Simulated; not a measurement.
Given:

InAs:
```
CELL_PARAMETERS angstrom
      0.00000     3.04363     3.04363
      3.04363     0.00000     3.04363
      3.04363     3.04363     0.00000
ATOMIC_POSITIONS crystal
  In 0.25000 0.25000 0.25000
  As 0.00000 0.00000 0.00000
```

This is the PBEsol-relaxed structure.

Task: All from PBEsol (plane waves, PAW), unless another level is named. Estimate the electronic character.

Result: no gap, with almost no states at the Fermi level (zero-gap or semimetallic).

Task: What about the formation energy from the elements (no fitted shifts)?

Result: -0.20 eV/atom.

Task: Next, the HSE06 gap on the PBEsol cell?

Result: 0.42 eV (a hybrid on a coarse mesh can open a false gap in a semimetal).

Task: And the gap with spin–orbit coupling?

Result: none (metallic).

Space group F-43m (zinc blende). The cell was relaxed with PBEsol under the symmetry of its start. The measured gap is 0.44 eV (E0, Γ; static lattice; as given in arXiv:2302.06325), which this level misses. The references are the lowest solids computed at this level, not always the standard phases. Scalar-relativistic: spin–orbit coupling is off unless named, which matters more the heavier the elements.

Potentials: the earlier of the program's two PAW sets. The files were generated under PBE; for other functionals the program regenerates the frozen cores, and for LDA and PBEsol the local potential too.
